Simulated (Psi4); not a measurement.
# B3LYP/6-31G(d) (Cartesian functions) run of HNO (nitroxyl)

What is the vertical electron affinity of HNO (nitroxyl) at B3LYP/6-31G* (Cartesian functions)? 

The results are computed with Psi4 1.11.

2 further runs of the same task are left out: 2 set aside as unsound or not needed.

**What was measured.**

NIST CCCBDB quotes, for the gas: dipole moment 1.67 D.

The results are compared with them further down.

## Step 1: The structure to begin with

The species is HNO (3 atoms), meant as a singlet with charge 0. As SMILES, `N=O`. The coordinates come from a PBE0-D4/def2-TZVP relaxation.

Bond lengths: N1–O2 1.190 Å, N1–H3 1.063 Å. Angles: O2–N1–H3 108.9°.

## Step 2: Energy and forces at B3LYP/6-31G(d) (Cartesian functions)

Input file calc.in:

```
memory 1600 mb

molecule mol {
  N     -0.53611530     0.59108743    -0.22140031
  O      1.42731014     0.75059922     0.86265998
  H     -0.89119484    -1.34166775    -0.64127856
  units au
  symmetry c1
  no_reorient
  no_com
}

set basis 6-31G*
set puream false
set e_convergence 1e-09
set d_convergence 1e-08
set scf_type pk
set dft_radial_points 99
set dft_spherical_points 590

E, wfn = gradient('b3lyp', return_wfn=True)
oeprop(wfn, 'MULLIKEN_CHARGES', 'DIPOLE', 'LOWDIN_CHARGES', title='B3LYP')
```

On the command line:

```bash
$ psi4 -i calc.in -o calc.out -n 1
```

calc.out:

```text
[...]
  Running in c1 symmetry.
[...]
  Nuclear repulsion =   30.697191757255840
[...]
  Multiplicity = 1
[...]
  Nalpha       = 8
  Nbeta        = 8
[...]
    Number of basis functions: 32
[...]
   @RKS iter   1:  -130.41976582310252   -2.66338e-01   1.02927e-02 ADIIS/DIIS
[...]
   @RKS iter  10:  -130.46760008215080   -7.67386e-13   1.70098e-09 DIIS
[...]
    Orbital Energies [Eh]
    ---------------------
    Doubly Occupied:
       1A    -19.235052     2A    -14.463298     3A     -1.189481
       4A     -0.724335     5A     -0.535617     6A     -0.468352
       7A     -0.453739     8A     -0.239338
[...]
  @RKS Final Energy:  -130.46760008215080
   => Energetics <=
    Nuclear Repulsion Energy =             30.6971917572558404
    One-Electron Energy =                -238.5531652445104100
    Two-Electron Energy =                  90.1326583408833244
    DFT Exchange-Correlation Energy =     -12.7442849357795325
    Empirical Dispersion Energy =           0.0000000000000000
    VV10 Nonlocal Energy =                  0.0000000000000000
    Total Energy =                       -130.4676000821507955
[...]
  -Total Gradient:
     Atom            X                  Y                   Z
    ------   -----------------  -----------------  -----------------
       1        0.025006078026    -0.004057915441     0.013090637823
       2       -0.026187371363    -0.002166148456    -0.014463299237
       3        0.001183129864     0.006224738123     0.001373737133
[...]
 Multipole Moments:
 ------------------------------------------------------------------------------------
     Multipole            Electronic (a.u.)      Nuclear  (a.u.)        Total (a.u.)
 ------------------------------------------------------------------------------------
 L = 1.  Multiply by 2.5417464519 to convert [e a0] to [Debye]
 Dipole X            :         -7.0002550            6.7744792           -0.2257758
 Dipole Y            :         -9.3620538            8.8007380           -0.5613158
 Dipole Z            :         -4.8986896            4.7101991           -0.1884905
 Magnitude           :                                                    0.6337025
[...]
  Mulliken Charges: (a.u.)
   Center  Symbol    Alpha    Beta     Spin     Total
       1     N     3.52982  3.52982  0.00000 -0.05964
       2     O     4.10678  4.10678  0.00000 -0.21355
       3     H     0.36340  0.36340  0.00000  0.27320
   Total alpha =  8.00000, Total beta =  8.00000, Total charge =  0.00000
  Lowdin Charges: (a.u.)
   Center  Symbol    Alpha    Beta     Spin     Total
       1     N     3.53580  3.53580  0.00000 -0.07160
       2     O     4.06588  4.06588  0.00000 -0.13176
       3     H     0.39832  0.39832  0.00000  0.20336
[...]
```

Wall time 2.8 s (1 thread of Intel Xeon 6975P-C (Granite Rapids), shared host); peak memory 0.37 GiB.

## Step 3: The doublet anion: the energy at UB3LYP/6-31G(d) (Cartesian functions)

Input file hno.json:

```json
{
 "schema_name": "qcschema_input",
 "schema_version": 1,
 "molecule": {
  "schema_name": "qcschema_molecule",
  "schema_version": 2,
  "symbols": ["N", "O", "H"],
  "geometry": [-0.5361153, 0.59108743, -0.22140031, 1.42731014, 0.75059922, 0.86265998, -0.89119484, -1.34166775, -0.64127856],
  "molecular_charge": -1,
  "molecular_multiplicity": 2,
  "fix_symmetry": "c1"
 },
 "driver": "energy",
 "model": {
  "method": "b3lyp",
  "basis": "6-31G*"
 },
 "keywords": {
  "reference": "uks",
  "puream": false,
  "e_convergence": 1e-09,
  "d_convergence": 1e-08,
  "scf_type": "pk",
  "dft_radial_points": 99,
  "dft_spherical_points": 590,
  "maxiter": 100,
  "scf_properties": ["QUADRUPOLE", "DIPOLE", "MAYER_INDICES"]
 }
}
```

On the command line:

```bash
$ psi4 --qcschema hno.json -n 1 --memory 1600MB
```

stdout:

```text
[...]
  Running in c1 symmetry.
[...]
  Nuclear repulsion =   30.697191757255840
[...]
  Multiplicity = 2
[...]
  Nalpha       = 9
  Nbeta        = 8
[...]
    Number of basis functions: 32
[...]
   @UKS iter   1:  -130.21759850022872   -6.41707e-02   2.12418e-02 DIIS/ADIIS
[...]
   @UKS iter  13:  -130.43241240307165   -6.53699e-13   3.31462e-09 DIIS
[...]
   @S^2 Observed:                7.529887044E-01
[...]
    Orbital Energies [Eh]
    ---------------------
    Alpha Occupied:
       1A    -18.805784     2A    -14.032632     3A     -0.794198
       4A     -0.355324     5A     -0.160561     6A     -0.115793
       7A     -0.078573     8A      0.128195     9A      0.169623
    Alpha Virtual:
      10A      0.376143    11A      0.624946    12A      0.964201
      13A      0.990521    14A      0.998227    15A      1.091512
      16A      1.151367    17A      1.234153    18A      1.238626
      19A      1.283701    20A      1.667807    21A      1.866162
      22A      1.885610    23A      1.889348    24A      2.089122
      25A      2.283530    26A      2.545027    27A      2.782115
[...]
  @UKS Final Energy:  -130.43241240307165
   => Energetics <=
    Nuclear Repulsion Energy =             30.6971917572558404
    One-Electron Energy =                -244.8006337956297784
    Two-Electron Energy =                  96.7519663917602344
    DFT Exchange-Correlation Energy =     -13.0809367564579464
    Empirical Dispersion Energy =           0.0000000000000000
    VV10 Nonlocal Energy =                  0.0000000000000000
    Total Energy =                       -130.4324124030716519
[...]
 Multipole Moments:
 ------------------------------------------------------------------------------------
     Multipole            Electronic (a.u.)      Nuclear  (a.u.)        Total (a.u.)
 ------------------------------------------------------------------------------------
 L = 1.  Multiply by 2.5417464519 to convert [e a0] to [Debye]
 Dipole X            :          0.9979776           -0.8153048            0.1826728
 Dipole Y            :          0.8043555           -0.9732402           -0.1688848
 Dipole Z            :         -0.0000000            0.0000000           -0.0000000
 Magnitude           :                                                    0.2487798
 L = 2.  Multiply by 1.3450342976 to convert [e a0^2] to [Debye ang]
 Quadrupole XX       :        -33.9863036           21.5565032          -12.4298004
 Quadrupole XY       :         -4.6178492            4.6414475            0.0235983
[...]
```

The result, in JSON:

```text
{
 "driver": "energy",
 "model": {
  "method": "b3lyp",
  "basis": "6-31G*"
 },
 "success": true,
 "return_result": -130.43241240307165,
 "properties": {
  "calcinfo_nbasis": 32,
  "calcinfo_nmo": 32,
  "calcinfo_nalpha": 9,
  "calcinfo_nbeta": 8,
  "calcinfo_natom": 3,
  "nuclear_repulsion_energy": 30.69719175725584,
  "return_energy": -130.43241240307165,
  "scf_one_electron_energy": -244.80063379562978,
  "scf_two_electron_energy": 96.75196639176023,
  "scf_xc_energy": -13.080936756457946,
  "scf_dipole_moment": [0.1826727743301403, -0.1688847704832528, -1.5505701920618685e-15],
  "scf_total_energy": -130.43241240307165,
  "scf_iterations": 13
 }
}
```

Wall time 4.2 s (1 thread of Intel Xeon 6975P-C (Granite Rapids), shared host); peak memory 0.36 GiB.

## Step 4: Results

At B3LYP/6-31G* (Cartesian functions):

| quantity | value |
| --- | --- |
| singlet HNO: total energy | -130.46760 Eh |
| singlet HNO: dipole moment | 1.61 D |
| singlet HNO: HOMO energy | -6.51 eV |
| singlet HNO: LUMO energy | -2.72 eV |
| singlet HNO: HOMO–LUMO gap | 3.79 eV |
| singlet HNO: largest force on an atom | 1.542 eV/Å |
| doublet anion: total energy | -130.43241 Eh |
| doublet anion: HOMO energy (highest over α and β) | 4.62 eV |
| doublet anion: LUMO energy (lowest over α and β) | 8.83 eV |
| doublet anion: ⟨S²⟩ | 0.753 |
| vertical electron affinity (to the doublet anion) | -0.958 eV |

The anion lies 0.96 eV (22.1 kcal/mol) above the neutral: the electron isn't bound at this level, and such a value depends on the basis. Without diffuse functions anions come out too high. The largest force (singlet HNO) is 1.54 eV/Å: the shape isn't a stationary point for this species at this level. Mulliken charges (singlet HNO) run from -0.21 on O2 to +0.27 on H3; they depend strongly on the basis. At B3LYP/6-31G*: Experiment gives 1.67 D for the dipole moment (NIST CCCBDB), so the computed value is 0.06 D (4 %) too low. The HOMO (doublet anion) lies at positive energy, 4.62 eV; only total energies tell whether the electron is bound.
